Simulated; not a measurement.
A calculation on cubic perovskite BaSnO₃ returned lattice constant a 4.189 Å, bulk modulus 135 GPa.

For reference: lattice constant a 4.116 Å (measured, temperature not stated, no zero-point or thermal correction; as tabulated in Lee et al. (2017), arXiv:1707.09778).

**Question.** Which level of theory produced these numbers?
A. LDA
B. BLYP
C. r²SCAN+rVV10
D. rVV10

**Answer.** D, rVV10

The others give: BLYP 4.228 Å, 119 GPa; LDA 4.083 Å, 166 GPa; r²SCAN+rVV10 4.118 Å, 163 GPa.

Unless a cell is named, each level is at its own relaxed cell (BLYP 15.11, LDA 13.61, r²SCAN+rVV10 13.97, rVV10 14.70 Å³/atom).

The program's density-functional and Hartree–Fock values are scalar-relativistic unless marked +SOC, with PAW data made under PBE.
